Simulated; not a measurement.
# CHBSi+ (doublet): trial inputs and their diagnosis, part 2 of 2

Gaussian basis; the settings change from run to run. Earlier steps stand in the parts before.

### 6 Attempt 5

in.yaml

```yaml
crystal:
  periodic: [false, false, false]
  atoms:
    - {symbol: C, position_ang: [0.000000, 0.000000, 1.630244]}
    - {symbol: B, position_ang: [0.000000, 0.000000, -0.897985]}
    - {symbol: Si, position_ang: [0.000000, 0.000000, -4.389206]}
    - {symbol: H, position_ang: [0.000000, 0.000000, 3.656947]}
basis:
  gaussian: {orbitals: STO-3G}
total_charge: 1
magnetization: {spin_polarized: false, initial_magnetization: 1}
correlation: {method: bccd_t, electrons: outside_noble_gas}
```

Run with:

```bash
dft run in.yaml --threads 1 --pin off --events-out ev --progress --plain --max-ram 2393MiB
```

Standard output:

```text
Functional definition: HF
  name "HF"
  cite "Fock, Z. Phys. 61, 126 (1930) doi:10.1007/BF01340294"
  parent pbe
  exchange = exact_x
  correlation = 0
227 factors; integrals over basis functions are off by at most 1.1e-4 eV
mean field evaluation 1: about -9410.4135 eV, gradient 3.7e1 eV
mean field evaluation 2: about -9410.4384 eV, gradient 3.7e1 eV
mean field evaluation 4: about -9411.6220 eV, gradient 3.7e1 eV
mean field evaluation 8: about -9411.6221 eV, gradient 3.7e1 eV
mean field evaluation 16: about -9441.6326 eV, gradient 1.0e-2 eV
mean field evaluation 32: about -9442.6911 eV, gradient 1.8e-6 eV
mean field evaluation 64: about -9440.4416 eV, gradient 5.0e-4 eV
mean field evaluation 96: about -9439.2030 eV, gradient 1.2e-6 eV
mean field evaluation 128: about -9440.4414 eV, gradient 2.8e-3 eV
mean field evaluation 160: about -9440.1701 eV, gradient 1.7e0 eV
mean field evaluation 192: about -9442.1128 eV, gradient 3.0e0 eV
mean field evaluation 224: about -9441.8866 eV, gradient 4.7e-1 eV
mean field evaluation 256: about -9442.6773 eV, gradient 9.7e-1 eV
mean field evaluation 288: about -9441.7734 eV, gradient 1.2e-6 eV
mean field evaluation 320: about -9439.9096 eV, gradient 3.8e0 eV
mean field evaluation 352: about -9428.3983 eV, gradient 2.0e1 eV
mean field evaluation 384: about -9439.0246 eV, gradient 6.0e0 eV
mean field evaluation 416: about -9440.2513 eV, gradient 6.8e-4 eV
mean field evaluation 448: about -9441.1626 eV, gradient 2.4e-3 eV
mean field evaluation 480: about -9437.3872 eV, gradient 1.4e0 eV
mean field evaluation 512: about -9433.9436 eV, gradient 2.0e-2 eV
mean field evaluation 544: about -9441.6128 eV, gradient 3.6e-2 eV
mean field evaluation 576: about -9441.6326 eV, gradient 3.9e-4 eV
mean field evaluation 608: about -9442.6911 eV, gradient 1.1e-4 eV
mean field evaluation 640: about -9440.2936 eV, gradient 3.0e-2 eV
mean field evaluation 672: about -9440.0377 eV, gradient 6.9e0 eV
mean field evaluation 704: about -9441.7734 eV, gradient 1.6e-3 eV
mean field evaluation 736: about -9440.2513 eV, gradient 1.9e-2 eV
mean field evaluation 768: about -9441.1338 eV, gradient 4.3e-1 eV
mean field evaluation 800: about -9438.0656 eV, gradient 4.5e0 eV
mean field evaluation 832: about -9432.3913 eV, gradient 4.4e0 eV
mean field evaluation 864: about -9439.4075 eV, gradient 4.9e0 eV
mean field evaluation 896: about -9438.3352 eV, gradient 2.2e0 eV
mean field evaluation 928: about -9441.1605 eV, gradient 1.5e-3 eV
mean field evaluation 960: about -9439.2094 eV, gradient 1.2e-1 eV
mean field evaluation 992: about -9440.2935 eV, gradient 4.4e-2 eV
mean field evaluation 1024: about -9433.6992 eV, gradient 3.8e-1 eV
mean field evaluation 1056: about -9437.4367 eV, gradient 2.5e-2 eV
mean field evaluation 1088: about -9438.8267 eV, gradient 1.1e1 eV
mean field evaluation 1120: about -9441.3488 eV, gradient 1.9e0 eV
mean field evaluation 1152: about -9438.8954 eV, gradient 3.5e0 eV
mean field evaluation 1184: about -9440.0064 eV, gradient 1.5e-1 eV
mean field evaluation 1216: about -9440.5463 eV, gradient 5.2e0 eV
mean field evaluation 1248: about -9441.6325 eV, gradient 4.9e-2 eV
mean field evaluation 1280: about -9441.6326 eV, gradient 1.3e-4 eV
mean field evaluation 1312: about -9440.1529 eV, gradient 1.2e0 eV
mean field evaluation 1344: about -9440.0194 eV, gradient 2.7e-4 eV
mean field evaluation 1376: about -9441.4050 eV, gradient 4.0e0 eV
mean field evaluation 1408: about -9442.6911 eV, gradient 6.8e-4 eV
mean field evaluation 1440: about -9437.4457 eV, gradient 5.8e-2 eV
mean field evaluation 1472: about -9439.6286 eV, gradient 8.3e0 eV
mean field evaluation 1504: about -9440.2513 eV, gradient 6.9e-2 eV
mean field evaluation 1536: about -9441.1651 eV, gradient 6.2e-1 eV
mean field evaluation 1568: about -9439.4348 eV, gradient 6.8e0 eV
mean field evaluation 1600: about -9441.7733 eV, gradient 9.5e-2 eV
mean field evaluation 1632: about -9440.2645 eV, gradient 2.3e-3 eV
mean field evaluation 1664: about -9431.5253 eV, gradient 1.9e1 eV
mean field evaluation 1696: about -9439.2030 eV, gradient 2.2e-3 eV
mean field evaluation 1728: about -9441.6206 eV, gradient 1.0e0 eV
mean field evaluation 1760: about -9441.1108 eV, gradient 6.6e-2 eV
mean field evaluation 1792: about -9438.0485 eV, gradient 2.8e0 eV
mean field evaluation 1824: about -9441.3927 eV, gradient 1.6e0 eV
mean field evaluation 1856: about -9439.3404 eV, gradient 5.1e0 eV
mean field evaluation 1888: about -9437.4825 eV, gradient 1.3e0 eV
mean field evaluation 1920: about -9440.6652 eV, gradient 1.8e-1 eV
mean field evaluation 1952: about -9441.7733 eV, gradient 7.0e-2 eV
mean field evaluation 1984: about -9433.5195 eV, gradient 3.2e0 eV
mean field evaluation 2016: about -9442.6911 eV, gradient 4.6e-4 eV
mean field evaluation 2048: about -9439.8679 eV, gradient 3.1e-1 eV
mean field evaluation 2080: about -9439.8657 eV, gradient 6.8e-2 eV
mean field evaluation 2112: about -9440.0552 eV, gradient 1.5e-3 eV
mean field evaluation 2144: about -9440.6640 eV, gradient 6.1e-4 eV
mean field -9442.69111556 eV, -347.0124980108 hartree, gradient 1.5e-6 eV, S^2 0.750000; 32 other end points of the search recorded, 0 dependent functions left out
mean field evaluation 2176: about -9432.4524 eV, gradient 1.4e1 eV
mean field evaluation 2208: about -9440.5760 eV, gradient 1.2e1 eV
mean field evaluation 2240: about -9447.0221 eV, gradient 2.0e-5 eV
mean field evaluation 2272: about -9446.9981 eV, gradient 3.3e-4 eV
mean field evaluation 2304: about -9447.0225 eV, gradient 5.4e-4 eV
mean field evaluation 2336: about -9446.1894 eV, gradient 7.8e-1 eV
mean field evaluation 2368: about -9446.9156 eV, gradient 2.1e-6 eV
mean field evaluation 2400: about -9446.7966 eV, gradient 4.6e-3 eV
mean field evaluation 2432: about -9444.1095 eV, gradient 1.4e0 eV
mean field evaluation 2464: about -9446.9655 eV, gradient 5.4e-2 eV
mean field evaluation 2496: about -9436.3585 eV, gradient 2.2e1 eV
determinant -9442.69111556 eV, -347.0124980108 hartree, with singles and doubles -9449.17911940 eV, -347.2509277541 hartree
determinant -9441.97054267 eV, -346.9860174457 hartree, with singles and doubles -9446.90427344 eV, -347.1673287074 hartree
determinant -9441.85296782 eV, -346.9816966496 hartree, with singles and doubles -9446.14360609 eV, -347.1393746977 hartree
determinant -9441.77340425 eV, -346.9787727424 hartree, with singles and doubles -9446.49665308 eV, -347.1523489354 hartree
determinant -9441.63257381 eV, -346.9735973190 hartree, with singles and doubles -9448.09573551 eV, -347.2111141307 hartree
determinant -9441.61287813 eV, -346.9728735160 hartree, with singles and doubles -9448.02888265 eV, -347.2086573333 hartree
determinant -9441.43061104 eV, -346.9661753242 hartree, with singles and doubles -9448.22004456 eV, -347.2156824039 hartree
determinant -9441.26081802 eV, -346.9599355457 hartree, with singles and doubles -9447.41349380 eV, -347.1860422105 hartree
determinant -9441.16260308 eV, -346.9563262134 hartree, with singles and doubles -9446.45349812 eV, -347.1507630196 hartree
determinant -9441.16045391 eV, -346.9562472329 hartree, with singles and doubles -9446.45238612 eV, -347.1507221545 hartree
determinant -9441.11087078 eV, -346.9544250864 hartree, with singles and doubles -9445.56084868 eV, -347.1179587579 hartree
determinant -9440.66397946 eV, -346.9380021333 hartree, with singles and doubles -9444.34680836 eV, -347.0733435992 hartree
determinant -9440.44155264 eV, -346.9298280986 hartree, with singles and doubles -9448.27651406 eV, -347.2177576198 hartree
determinant -9440.44080956 eV, -346.9298007906 hartree, with singles and doubles -9448.29043392 eV, -347.2182691652 hartree
determinant -9440.29357226 eV, -346.9243899197 hartree, with singles and doubles -9445.07540601 eV, -347.1001190689 hartree
determinant -9440.26449286 eV, -346.9233212716 hartree, with singles and doubles -9445.03889169 eV, -347.0987771921 hartree
determinant -9440.25134301 eV, -346.9228380235 hartree, with singles and doubles -9446.67205705 eV, -347.1587949124 hartree
determinant -9440.24880570 eV, -346.9227447790 hartree, with singles and doubles -9446.66670910 eV, -347.1585983788 hartree
determinant -9440.05519546 eV, -346.9156297339 hartree, with singles and doubles -9447.66736415 eV, -347.1953717736 hartree
determinant -9440.01942532 eV, -346.9143152057 hartree, with singles and doubles -9447.22894619 eV, -347.1792602107 hartree
determinant -9439.86577634 eV, -346.9086687097 hartree, with singles and doubles -9444.57573722 eV, -347.0817565796 hartree
determinant -9439.84561227 eV, -346.9079276937 hartree, with singles and doubles -9444.55655271 eV, -347.0810515618 hartree
determinant -9439.20297661 eV, -346.8843112688 hartree, with singles and doubles -9446.49858312 eV, -347.1524198630 hartree
determinant -9442.69111556 eV, -347.0124980108 hartree, with singles and doubles -9450.19697793 eV, -347.2883333653 hartree
mean field evaluation 2528: about -9442.6911 eV, gradient 8.2e-3 eV
unrestricted determinant -9447.02257046 eV, -347.1716760424 hartree, S^2 2.4816
7 core orbitals not correlated: weight in the atoms' cores, before any rotation towards them, 1.000 or more for the frozen orbitals, at most 0.000 for the correlated occupied ones
reference -9442.69111556 eV, -347.0124980108 hartree; 6, 5 occupied and 7, 8 virtual orbitals, 227 factors
second order -3.69439178 eV of doubles, -0.01920676 eV of singles
cycle   1  -4.80790913 eV  change    -1.5e0 eV  update   2.2e-1
cycle   2  -5.82240476 eV  change    -1.0e0 eV  update   1.3e-1
cycle   3  -6.14516882 eV  change   -3.2e-1 eV  update   1.1e-1
cycle   4  -6.57032679 eV  change   -4.3e-1 eV  update   7.7e-2
cycle   5  -6.57059506 eV  change   -2.7e-4 eV  update   8.3e-2
cycle   6  -6.85867124 eV  change   -2.9e-1 eV  update   7.3e-2
cycle   7  -6.74648200 eV  change    1.1e-1 eV  update   8.1e-2
cycle   8  -7.02207435 eV  change   -2.8e-1 eV  update   8.1e-2
cycle   9  -6.83057366 eV  change    1.9e-1 eV  update   9.0e-2
cycle  10  -7.14250819 eV  change   -3.1e-1 eV  update   9.6e-2
cycle  11  -6.84599389 eV  change    3.0e-1 eV  update   1.1e-1
cycle  12  -7.23593948 eV  change   -3.9e-1 eV  update   1.2e-1
cycle  13  -6.77893607 eV  change    4.6e-1 eV  update   1.4e-1
cycle  14  -7.30167950 eV  change   -5.2e-1 eV  update   1.7e-1
cycle  15  -6.60582126 eV  change    7.0e-1 eV  update   1.9e-1
cycle  16  -7.32620288 eV  change   -7.2e-1 eV  update   2.3e-1
cycle  17  -6.45234045 eV  change    8.7e-1 eV  update   2.5e-1
cycle  18  -7.30513453 eV  change   -8.5e-1 eV  update   2.6e-1
cycle  19  -6.42149049 eV  change    8.8e-1 eV  update   2.6e-1
cycle  20  -7.29181366 eV  change   -8.7e-1 eV  update   2.6e-1
cycle  21  -6.39397350 eV  change    9.0e-1 eV  update   2.6e-1
cycle  22  -7.27991449 eV  change   -8.9e-1 eV  update   2.7e-1
cycle  23  -6.37275417 eV  change    9.1e-1 eV  update   2.7e-1
cycle  24  -7.26487355 eV  change   -8.9e-1 eV  update   2.5e-1
cycle  25  -6.65992086 eV  change    6.0e-1 eV  update   2.0e-1
cycle  26  -7.24663526 eV  change   -5.9e-1 eV  update   1.7e-1
cycle  27  -6.80589163 eV  change    4.4e-1 eV  update   1.4e-1
cycle  28  -7.22152120 eV  change   -4.2e-1 eV  update   1.2e-1
cycle  29  -6.89212482 eV  change    3.3e-1 eV  update   1.0e-1
cycle  30  -7.19654365 eV  change   -3.0e-1 eV  update   9.1e-2
cycle  31  -6.94721135 eV  change    2.5e-1 eV  update   7.7e-2
cycle  32  -7.17399256 eV  change   -2.3e-1 eV  update   7.0e-2
cycle  33  -6.98404665 eV  change    1.9e-1 eV  update   5.9e-2
cycle  34  -7.15444423 eV  change   -1.7e-1 eV  update   5.4e-2
cycle  35  -7.08180442 eV  change    7.3e-2 eV  update   4.5e-2
cycle  36  -7.08382371 eV  change   -2.0e-3 eV  update   9.3e-3
cycle  37  -7.07617046 eV  change    7.7e-3 eV  update   5.2e-3
cycle  38  -7.07019044 eV  change    6.0e-3 eV  update   5.3e-3
cycle  39  -7.06481387 eV  change    5.4e-3 eV  update   3.3e-3
cycle  40  -7.05361312 eV  change    1.1e-2 eV  update   3.0e-3
cycle  41  -7.05003697 eV  change    3.6e-3 eV  update   4.6e-3
cycle  42  -7.04824897 eV  change    1.8e-3 eV  update   3.9e-3
cycle  43  -7.05096857 eV  change   -2.7e-3 eV  update   3.4e-3
cycle  44  -7.04902951 eV  change    1.9e-3 eV  update   1.6e-3
cycle  45  -7.04698161 eV  change    2.0e-3 eV  update   1.2e-3
cycle  46  -7.04726931 eV  change   -2.9e-4 eV  update   8.9e-4
cycle  47  -7.04640001 eV  change    8.7e-4 eV  update   7.7e-4
cycle  48  -7.04584284 eV  change    5.6e-4 eV  update   7.2e-4
cycle  49  -7.04523983 eV  change    6.0e-4 eV  update   6.6e-4
cycle  50  -7.04428381 eV  change    9.6e-4 eV  update   6.5e-4
cycle  51  -7.04249712 eV  change    1.8e-3 eV  update   5.9e-4
cycle  52  -7.04023189 eV  change    2.3e-3 eV  update   5.3e-4
cycle  53  -7.03858781 eV  change    1.6e-3 eV  update   4.9e-4
cycle  54  -7.03490573 eV  change    3.7e-3 eV  update   4.7e-4
cycle  55  -7.03074815 eV  change    4.2e-3 eV  update   4.1e-4
cycle  56  -7.02711305 eV  change    3.6e-3 eV  update   3.0e-4
cycle  57  -7.02567033 eV  change    1.4e-3 eV  update   2.4e-4
cycle  58  -7.02438502 eV  change    1.3e-3 eV  update   2.1e-4
cycle  59  -7.02302608 eV  change    1.4e-3 eV  update   1.7e-4
cycle  60  -7.02293620 eV  change    9.0e-5 eV  update   1.4e-4
cycle  61  -7.02189369 eV  change    1.0e-3 eV  update   1.1e-4
cycle  62  -7.02168674 eV  change    2.1e-4 eV  update   6.3e-5
cycle  63  -7.02166886 eV  change    1.8e-5 eV  update   4.7e-5
cycle  64  -7.02164228 eV  change    2.7e-5 eV  update   3.8e-5
cycle  65  -7.02172510 eV  change   -8.3e-5 eV  update   3.1e-5
cycle  66  -7.02192850 eV  change   -2.0e-4 eV  update   2.5e-5
cycle  67  -7.02199570 eV  change   -6.7e-5 eV  update   1.9e-5
cycle  68  -7.02207913 eV  change   -8.3e-5 eV  update   1.7e-5
cycle  69  -7.02204924 eV  change    3.0e-5 eV  update   1.4e-5
cycle  70  -7.02196373 eV  change    8.6e-5 eV  update   1.2e-5
cycle  71  -7.02186384 eV  change    1.0e-4 eV  update   9.0e-6
cycle  72  -7.02182531 eV  change    3.9e-5 eV  update   6.3e-6
cycle  73  -7.02179376 eV  change    3.2e-5 eV  update   4.9e-6
cycle  74  -7.02176629 eV  change    2.7e-5 eV  update   4.0e-6
cycle  75  -7.02174571 eV  change    2.1e-5 eV  update   3.3e-6
cycle  76  -7.02172741 eV  change    1.8e-5 eV  update   2.2e-6
cycle  77  -7.02172706 eV  change    3.5e-7 eV  update   1.6e-6
perturbative correction -0.02331277 eV, -0.0008567286 hartree
WARN: these amplitudes may be one of several solutions (largest doubles amplitude 0.30, level shift 3.01 eV)
Total energy: -9449.73615539 eV, -347.2713984494 hartree
```

Wall time 9.5 s (1 thread of Arm Neoverse N1, shared host).

**Diagnosis.** The run converged, which proves nothing about the input. The coordinates are scaled by the bohr-ångström factor. The shortest distance is 2.03 Å, against 1.07 Å in the geometry of step 1. Its energy belongs to another geometry. Fix: restore the coordinates in ångström.

### 7 How the runs ended

The summary covers parts 1 to 2.

```
attempt                   level                ended                                                                                                   cause    time
      1      NEVPT2(5,3)/STO-3G  stopped by an error  an active orbital is full or empty, and SC-NEVPT2 has no forces then: leave it out of the active space  0.84 s
      2              HF/cc-pVDZ              refused                                                                         one atom lies on top of another  0.03 s
      3             CISD/STO-3G  stopped by an error                                                     the electron count of the restricted space is wrong  0.63 s
      4           CISD/def2-SVP  stopped by an error                                                     the electron count of the restricted space is wrong   5.5 s
      5  BCCD(T) on ROHF/STO-3G            converged                                                  the coordinates are scaled by the bohr-ångström factor   9.5 s
```

3 stopped by an error, 1 refused, 1 converged. The input that converges on a wrong geometry or spin is the dangerous one: no error points at it, so geometry and ⟨S²⟩ have to be checked.
